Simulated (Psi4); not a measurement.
# HNC (SMILES [C-]#[NH+]): B2PLYP/aug-cc-pVTZ (density fitting for correlation)

What is the vertical ionisation energy of HNC at B2PLYP/aug-cc-pVTZ (density fitting for correlation)? 

The results are computed with Psi4 1.11.

1 further run of the same task is left out (set aside as unsound or not needed).

**Experimental background.**

For gaseous hydrogen isocyanide in its ground vibrational state, the rotational constant B of HN¹³C is 43545.6000 ± 0.0047 MHz (one standard deviation), from a fit that combines the J = 1–0 frequency observed in the dark cloud LDN 1512 with laboratory data [1]. Hyperfine structure in the same astronomical transition gives ¹⁴N quadrupole couplings eQq of 272.5 ± 5.1 kHz for HN¹³C, with the other hyperfine parameters held fixed, and 288.2 ± 7.1 kHz for DNC [1]. An earlier laboratory value for HNC, quoted in the same paper, is 264.5 ± 4.6 kHz, which agrees with that for HN¹³C within the uncertainties [1]. Deuteration alters the zero-point averaging, which may explain part of the higher DNC value. The deuterium coupling in DNC is 265.9 ± 8.3 kHz [1].

A weak emission band near 3650 cm⁻¹, recovered by spectral reconstruction after photolysis of methyl cyanoformate at 193 nm, is tentatively assigned to the N–H stretch [2]. Anharmonicity places this fundamental roughly 170 cm⁻¹ below the harmonic wavenumber. The N–C stretch lies at 2027.6 cm⁻¹ in solid argon at 5 K, with a matrix-site variant at 2023.5 cm⁻¹ that weakens on annealing [4]. Circumstellar HNC around V4334 Sgr absorbs at 21.61 µm [3], a position that matches the bending fundamental, near 460 cm⁻¹.

Sources

[1] "Hyperfine structure in the J = 1-0 transitions of DCO+, DNC, and HN13C: astronomical observations and quantum-chemical calculations" (2009, arXiv:0909.0390)
[2] "Predissociation of methyl cyanoformate: The HCN and HNC channels" (2016, arXiv:1606.06230)
[3] "The infrared view of dust and molecules around V4334 Sgr (Sakurai's Object): a 20-year retrospective" (2020, arXiv:2002.00907)
[4] "Cyanides, Isocyanides, and Hydrides of Zn, Cd and Hg from Metal Atom and HCN Reactions: Matrix Infrared Spectra and Electronic Structure Calculations" (2021, doi:10.1002/cphc.202100011)

The runs below aren't set against these values.

## (1) The system as given

The species is HNC (3 atoms), meant as a singlet with charge 0. SMILES: `[C-]#[NH+]`. The shape is that of a PBE0-D4/def2-TZVP optimisation.

Bond lengths: C1–N2 1.163 Å, N2–H3 0.997 Å. Angles: C1–N2–H3 180.0°.

## (2) A single-point energy at B2PLYP/aug-cc-pVTZ (density fitting for correlation)

calc.inp

```
memory 2.2 GB

molecule geom {
  0 1
  C     -0.623470     0.883520    -0.241540
  N      0.031410    -0.044070     0.012200
  H      0.592060    -0.839450     0.229340
  symmetry c1
  no_reorient
  no_com
}

set basis aug-cc-pVTZ
set reference rks
set puream true
set e_convergence 1e-09
set d_convergence 1e-08
set scf_type pk
set dft_radial_points 99
set dft_spherical_points 590
set num_frozen_docc 2

E, wfn = energy("b2plyp", return_wfn=True)
```

The run is started by

```console
$ psi4 -n 1 calc.inp calc.out
```

calc.out:

```text
Psi4 1.11 release

   => Loading Basis Set <=

    Name: AUG-CC-PVTZ
    Role: ORBITAL
    Keyword: BASIS

         ---------------------------------------------------------
                                   SCF
                              RKS Reference
                        1 Threads,   2098 MiB Core
         ---------------------------------------------------------

  ==> Geometry <==

    Molecular point group: c1
    Full point group: C1

    Geometry (in Angstrom), charge = 0, multiplicity = 1:

       Center              X                  Y                   Z               Mass
    ------------   -----------------  -----------------  -----------------  -----------------
         C           -0.623470000000     0.883520000000    -0.241540000000    12.000000000000
         N            0.031410000000    -0.044070000000     0.012200000000    14.003074004430
         H            0.592060000000    -0.839450000000     0.229340000000     1.007825032230

  Running in c1 symmetry.

  Rotational constants: A = 14662611.46020  B =      1.06079  C =      1.06079 [cm^-1]
  Rotational constants: A = 439574033035.13495  B =  31801.76533  C =  31801.76303 [MHz]
  Nuclear repulsion =   24.287414571477516

  Charge       = 0
  Multiplicity = 1
  Electrons    = 14
  Nalpha       = 7
  Nbeta        = 7

  ==> Algorithm <==

  SCF Algorithm Type is PK.
  DIIS enabled.
  MOM disabled.
  Fractional occupation disabled.
  Guess Type is SAD.
  Energy threshold   = 1.00e-09
  Density threshold  = 1.00e-08
  Integral threshold = 1.00e-12

  ==> Primary Basis <==

  Basis Set: AUG-CC-PVTZ
    Blend: AUG-CC-PVTZ
    Number of shells: 37
    Number of basis functions: 115
    Number of Cartesian functions: 135
    Spherical Harmonics?: true
    Max angular momentum: 3

  ==> DFT Potential <==

   => LibXC <=

    Version 7.1.2

   => Composite Functional: B2PLYP <=

    B2PLYP Double Hybrid Exchange-Correlation Functional

    Deriv               =              1
    GGA                 =           TRUE
    Meta                =          FALSE

    Exchange Hybrid     =           TRUE
    MP2 Hybrid          =           TRUE

   => Exchange Functionals <=

    0.4700     XC_GGA_X_B88

   => Exact (HF) Exchange <=

    0.5300               HF

   => Correlation Functionals <=

    0.7300     XC_GGA_C_LYP

   => MP2 Correlation <=

    0.2700       MP2

   => LibXC Density Thresholds  <==

    XC_GGA_C_LYP:  1.00E-14
    XC_GGA_X_B88:  1.00E-15

   => Molecular Quadrature <=

    Radial Scheme          =       TREUTLER
    Pruning Scheme         =           NONE
    Nuclear Scheme         =       TREUTLER

    Blocking Scheme        =         OCTREE
    BS radius alpha        =              1
    Pruning alpha          =              1
    Radial Points          =             99
    Spherical Points       =            590
    Total Points           =         171402
    Total Blocks           =           1320
    Max Points             =            256
    Max Functions          =            115
    Weights Tolerance      =       1.00E-15

  ==> Integral Setup <==

  Using in-core PK algorithm.
   Calculation information:
      Number of atoms:                   3
      Number of AO shells:              37
      Number of primitives:             71
      Number of atomic orbitals:       135
      Number of basis functions:       115

      Integral cutoff                 1.00e-12
      Number of threads:                 1

  Performing in-core PK
  Using 44495570 doubles for integral storage.
  We computed 247456 shell quartets total.
  Whereas there are 247456 unique shell quartets.

  ==> DiskJK: Disk-Based J/K Matrices <==

    J tasked:                  Yes
    K tasked:                  Yes
    wK tasked:                  No
    Memory [MiB]:             1334
    Schwarz Cutoff:          1E-12

  Cached 33.3% of DFT collocation blocks in 0.183 [GiB].

  Minimum eigenvalue in the overlap matrix is 1.0599188832E-04.
  Reciprocal condition number of the overlap matrix is 1.5495264466E-05.
    Using symmetric orthogonalization.

  ==> Pre-Iterations <==

  SCF Guess: Superposition of Atomic Densities via on-the-fly atomic UHF (no occupation information).

   -------------------------
    Irrep   Nso     Nmo
   -------------------------
     A        115     115
   -------------------------
    Total     115     115
   -------------------------

  ==> Iterations <==

                        Total Energy        Delta E     RMS |[F,P]|

   @RKS iter SAD:   -92.54742305425135   -9.25474e+01   0.00000e+00
   @RKS iter   1:   -93.17115108576442   -6.23728e-01   4.05411e-03 DIIS/ADIIS
   @RKS iter   2:   -93.19341311329684   -2.22620e-02   3.43205e-03 DIIS/ADIIS
   @RKS iter   3:   -93.25180865912291   -5.83955e-02   8.35605e-04 DIIS/ADIIS
   @RKS iter   4:   -93.25588111954650   -4.07246e-03   8.03679e-05 DIIS
   @RKS iter   5:   -93.25592048495322   -3.93654e-05   9.71350e-06 DIIS
   @RKS iter   6:   -93.25592111102561   -6.26072e-07   6.73232e-07 DIIS
   @RKS iter   7:   -93.25592111708468   -6.05907e-09   1.07298e-07 DIIS
   @RKS iter   8:   -93.25592111722499   -1.40304e-10   1.45872e-08 DIIS
   @RKS iter   9:   -93.25592111722814   -3.15481e-12   2.10311e-09 DIIS
  Energy and wave function converged.

  ==> Post-Iterations <==

   Electrons on quadrature grid:
      Ntotal   =   14.0000000654 ; deviation = 6.544e-08

    Orbital Energies [Eh]
    ---------------------

    Doubly Occupied:

       1A    -14.884810     2A    -10.678209     3A     -1.089279
       4A     -0.760781     5A     -0.446320     6A     -0.446320
       7A     -0.396359

    Virtual:

       8A      0.003427     9A      0.052290    10A      0.052290
      11A      0.069242    12A      0.079007    13A      0.079007
      14A      0.086860    15A      0.096920    16A      0.136440
      17A      0.136441    18A      0.205616    19A      0.253525
      20A      0.258309    21A      0.258309    22A      0.270394
      23A      0.270394    24A      0.324441    25A      0.375703
      26A      0.381102    27A      0.381102    28A      0.413179
      29A      0.413179    30A      0.446281    31A      0.462173
      32A      0.462173    33A      0.513134    34A      0.633343
      35A      0.669170    36A      0.669170    37A      0.847179
      38A      0.847179    39A      0.849432    40A      0.849433
      41A      0.855650    42A      0.898544    43A      0.944875
      44A      0.944875    45A      0.987073    46A      0.987073
      47A      1.008447    48A      1.008447    49A      1.041759
      50A      1.145865    51A      1.159613    52A      1.159613
      53A      1.199489    54A      1.199489    55A      1.226022
      56A      1.226023    57A      1.254874    58A      1.376028
      59A      1.497870    60A      1.497870    61A      1.616700
      62A      1.616700    63A      1.621109    64A      1.621109
      65A      1.901484    66A      2.011203    67A      2.011204
      68A      2.040139    69A      2.040139    70A      2.054014
      71A      2.188821    72A      2.188822    73A      2.312876
      74A      2.664980    75A      2.664980    76A      2.702178
      77A      3.191614    78A      3.246971    79A      3.246971
      80A      3.296836    81A      3.296836    82A      3.449940
      83A      3.449940    84A      3.563409    85A      3.563409
      86A      3.565480    87A      3.610335    88A      3.610335
      89A      3.663822    90A      3.918758    91A      3.955180
      92A      3.955180    93A      4.071169    94A      4.071169
      95A      4.507184    96A      4.507184    97A      4.700961
      98A      4.702317    99A      4.702317   100A      4.808368
     101A      4.808369   102A      4.926937   103A      4.926938
     104A      5.009019   105A      5.185436   106A      5.185436
     107A      5.547121   108A      5.547285   109A      5.553070
     110A      6.506481   111A      6.582138   112A      6.582139
     113A      8.008992   114A     12.623077   115A     16.911681

    Final Occupation by Irrep:
              A
    DOCC [     7 ]
    NA   [     7 ]
    NB   [     7 ]

  @RKS Final Energy:   -93.25592111722814

   => Energetics <=

    Nuclear Repulsion Energy =             24.2874145714775160
    One-Electron Energy =                -173.3369318150217566
    Two-Electron Energy =                  61.8247748158242132
    DFT Exchange-Correlation Energy =      -6.0311786895081081
    Empirical Dispersion Energy =           0.0000000000000000
    VV10 Nonlocal Energy =                  0.0000000000000000
    Total Energy =                        -93.2559211172281408

Computation Completed

Properties will be evaluated at   0.000000,   0.000000,   0.000000 [a0]

Properties computed using the SCF density matrix

 Multipole Moments:

 ------------------------------------------------------------------------------------
     Multipole            Electronic (a.u.)      Nuclear  (a.u.)        Total (a.u.)
 ------------------------------------------------------------------------------------

 L = 1.  Multiply by 2.5417464519 to convert [e a0] to [Debye]
 Dipole X            :          6.1985266           -5.5348000            0.6637266
 Dipole Y            :         -8.7894917            7.8483727           -0.9411189
 Dipole Z            :          2.4009910           -2.1438943            0.2570967
 Magnitude           :                                                    1.1799731

 ------------------------------------------------------------------------------------

	total time  =          6 seconds =       0.10 minutes

   => Loading Basis Set <=

    Name: (AUG-CC-PVTZ AUX)
    Role: RIFIT
    Keyword: DF_BASIS_MP2

	 --------------------------------------------------------
	                          DF-MP2
	      2nd-Order Density-Fitted Moller-Plesset Theory
	              RMP2 Wavefunction,   1 Threads

	 --------------------------------------------------------

   => Auxiliary Basis Set <=

  Basis Set: (AUG-CC-PVTZ AUX)
    Blend: AUG-CC-PVTZ-RI
    Number of shells: 70
    Number of basis functions: 258
    Number of Cartesian functions: 327
    Spherical Harmonics?: true
    Max angular momentum: 4

	 --------------------------------------------------------
	                 NBF =   115, NAUX =   258
	 --------------------------------------------------------
	   CLASS    FOCC     OCC    AOCC    AVIR     VIR    FVIR
	   PAIRS       2       7       5     108     108       0
	 --------------------------------------------------------

	-----------------------------------------------------------
	 ==================> DF-MP2 Energies <====================
	-----------------------------------------------------------
	 Reference Energy          =     -93.2559211172281408 [Eh]
	 Singles Energy            =      -0.0000000000000000 [Eh]
	 Same-Spin Energy          =      -0.1019569550774192 [Eh]
	 Opposite-Spin Energy      =      -0.3141843230495635 [Eh]
	 Correlation Energy        =      -0.4161412781269826 [Eh]
	 Total Energy              =     -93.6720623953551268 [Eh]
	-----------------------------------------------------------
	 ================> DF-SCS-MP2 Energies <==================
	-----------------------------------------------------------
	 SCS Same-Spin Scale       =       0.3333333333333333 [-]
	 SCS Opposite-Spin Scale   =       1.2000000000000000 [-]
	 SCS Same-Spin Energy      =      -0.0339856516924731 [Eh]
	 SCS Opposite-Spin Energy  =      -0.3770211876594761 [Eh]
	 SCS Correlation Energy    =      -0.4110068393519491 [Eh]
	 SCS Total Energy          =     -93.6669279565800963 [Eh]
	-----------------------------------------------------------

    B2PLYP Energy Summary
    ---------------------
    DFT Reference Energy                  =   -93.2559211172281408
    Scaled MP2 Correlation                =    -0.1123581450942853
    @Final double-hybrid DFT total energy =   -93.3682792623224316

	total time  =          0 seconds =       0.00 minutes

    Psi4 run time: 0:00:06.96
```

Run time: 7.8 s. Hardware: 1 thread of Intel Xeon 6975P-C (Granite Rapids), shared host; peak memory 0.75 GiB.

[end of part 1 of 2]
